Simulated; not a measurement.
# AlH− (doublet): trial inputs and their diagnosis at distance Al1–H2 = 1.917 Å

4 inputs are run for AlH− (doublet) as typed; the log has to tell whether the result can be used and what must change.

Method: the settings change from run to run; program: unnamed code, Gaussian basis.

19 further runs of the same task are left out: 11 that didn't finish, 8 set aside as unsound or not needed.

**1. What is computed**

The geometry derives from a PBE0/def2-TZVPD stationary point (not a proven minimum). One bond is set to the value named and the two fragments are kept rigid.

2 atoms, charge -1, spin multiplicity 2.

Atoms are counted from 1 here; the program's logs count them from 0.

Bond lengths: Al1–H2 1.917 Å.

**2. Try 1**

Contents of in.yaml:

```yaml
crystal:
  periodic: [false, false, false]
  atoms:
    - {symbol: Al, position_ang: [0.000000, 0.000000, 0.000000]}
    - {symbol: H, position_ang: [0.000000, 0.000000, 1.917000]}
basis:
  gaussian: {orbitals: pcseg-2}
total_charge: -1
magnetization: {spin_polarized: false, initial_magnetization: 5}
hamiltonian: {xc: {name: PBE0}}
correlation: {method: bccd, electrons: valence}
accuracy: high
scf: {lower_state_search: off}
```

Command:

```
$ dft run in.yaml --threads 1 --pin off --events-out ev --progress --plain --max-ram 2393MiB
```

The log of the run, cut to the lines that bear on the results:

```text
Functional definition: PBE0
  name "PBE0"
  cite "Adamo & Barone, J. Chem. Phys. 110, 6158 (1999) doi:10.1063/1.478522"
  cite "Perdew, Burke & Ernzerhof, Phys. Rev. Lett. 77, 3865 (1996) doi:10.1103/PhysRevLett.77.3865"
  parent pbe
[...]
629 factors; integrals over basis functions are off by at most 3.5e-9 eV
[...]
mean field -6601.35517067 eV, -242.5953279630 hartree, gradient 8.9e-8 eV, S^2 8.750000; 0 other end points of the search recorded, 0 dependent functions left out
5 core orbitals not correlated: weight in the atoms' cores, before any rotation towards them, 1.000 or more for the frozen orbitals, at most 0.000 for the correlated occupied ones
reference -6591.31143962 eV, -242.2262276546 hartree; 5, 0 occupied and 38, 43 virtual orbitals, 629 factors
second order -0.41941167 eV of doubles, -0.03217339 eV of singles
cycle   1  -0.55284103 eV  change   -1.0e-1 eV  update   3.2e-2
[...]
cycle  17  -0.59384799 eV  change   4.7e-11 eV  update  4.8e-10
Total energy: -6591.90528761 eV, -242.2480511657 hartree
Checks for a lower state left out: stability, starts, cluster_reference, orbital_swaps, neighbouring_geometries, increment
```

It took 2.6 s on 1 thread of Arm Neoverse V2, shared host.

What is wrong: The run converged, which proves nothing about the input. Far too many unpaired electrons are asked for. Its energy belongs to the state of multiplicity 6, not to the doublet that was meant. Cure: set initial_magnetization to that of the wanted state.

**3. Try 2**

Contents of in.yaml:

```yaml
crystal:
  periodic: [false, false, false]
  atoms:
    - {symbol: Al, position_ang: [0.000000, 0.000000, 0.000000]}
    - {symbol: H, position_ang: [0.000000, 0.000000, 1.917000]}
basis:
  gaussian: {orbitals: def2-mTZVP}
total_charge: -1
magnetization: {spin_polarized: false, initial_magnetization: 2}
correlation: {active_space: {window: {electrons: 3, orbitals: 9}}}
scf: {lower_state_search: off}
```

Launched as before.

The log of the run:

```text
Error: a molecule whose nuclei and cores have a total charge of 14 cannot have a net charge of -1 together with 2 unpaired electrons
```

It took 0.03 s on 1 thread of Arm Neoverse V2, shared host.

What is wrong: The run was refused. The number of unpaired electrons doesn't fit the electron count. Cure: make charge and initial_magnetization agree.

**4. Try 3**

Contents of in.yaml:

```yaml
crystal:
  periodic: [false, false, false]
  atoms:
    - {symbol: Al, position_ang: [0.000000, 0.000000, 0.000000]}
    - {symbol: H, position_ang: [0.000000, 0.000000, 1.917000]}
basis:
  gaussian: {orbitals: "6-31G*", fitting: {mean_field: def2-universal-jkfit}}
total_charge: -1
magnetization: {spin_polarized: false, initial_magnetization: 1}
correlation: {method: ccsd_t, frozen_orbitals: {Al: 0}}
```

Launched as before.

The log of the run:

```text
Functional definition: HF
  name "HF"
  cite "Fock, Z. Phys. 61, 126 (1930) doi:10.1007/BF01340294"
  parent pbe
  exchange = exact_x
  correlation = 0
Error: "frozen_orbitals" has no count for H
```

Run time: 0.03 s. Hardware: 1 thread of Arm Neoverse V2, shared host.

**Diagnosis.** The run was refused. The frozen-orbital counts are incomplete or too large. To mend it, leave frozen_orbitals out, or give each element a count that its core has.

**5. Try 4**

Contents of in.yaml:

```yaml
crystal:
  periodic: [false, false, false]
  atoms:
    - {symbol: Al, position_ang: [0.000000, 0.000000, 0.000000]}
    - {symbol: H, position_ang: [0.000000, 0.000000, 1.917000]}
basis:
  gaussian: {orbitals: def2-SVP}
total_charge: -1
magnetization: {spin_polarized: false, initial_magnetization: 1}
correlation: {active_space: {ras: {orbitals: [2, 1, 15], electrons: 2, max_holes: 2, max_particles: 2}, fixed_orbitals: true}}
```

Launched as before.

The log of the run:

```text
Functional definition: HF
  name "HF"
  cite "Fock, Z. Phys. 61, 126 (1930) doi:10.1007/BF01340294"
  parent pbe
  exchange = exact_x
  correlation = 0
211 factors; integrals over basis functions are off by at most 1.9e-3 eV
mean field evaluation 1: about -6594.1689 eV, gradient 6.0e0 eV
mean field evaluation 2: about -6594.1705 eV, gradient 6.0e0 eV
mean field evaluation 4: about -6594.4970 eV, gradient 4.6e-1 eV
mean field evaluation 8: about -6594.4992 eV, gradient 1.5e-6 eV
mean field evaluation 16: about -6594.4992 eV, gradient 1.8e-4 eV
mean field -6594.49920984 eV, -242.3433760495 hartree, gradient 2.4e-6 eV, S^2 0.750000; 2 other end points of the search recorded, 0 dependent functions left out
reference -6594.49920984 eV, -242.3433760495 hartree; 8, 7 occupied and 15, 16 virtual orbitals, 211 factors
Error: 2 electrons in 18 orbitals form no window around the highest filled level of the reference
```

Run time: 0.09 s. Hardware: 1 thread of Arm Neoverse V2, shared host.

What is wrong: The run stopped with an error. The electron count of the restricted space is wrong. Fix: count the correlated electrons again.

**6. How the runs ended**

```csv
try,level,ended,cause,time
1,BCCD/pcseg-2,converged,far too many unpaired electrons are asked for,2.6 s
2,"CASSCF(3,9)/def2-mTZVP",refused,the number of unpaired electrons doesn't fit the electron count,0.03 s
3,CCSD(T) on ROHF/6-31G*,refused,the frozen-orbital counts are incomplete or too large,0.03 s
4,CISD/def2-SVP,stopped by an error,the electron count of the restricted space is wrong,0.09 s
```

1 converged, 2 refused, 1 stopped by an error. The input that converges on a wrong geometry or spin is the dangerous one: no error points at it, so geometry and ⟨S²⟩ have to be checked.
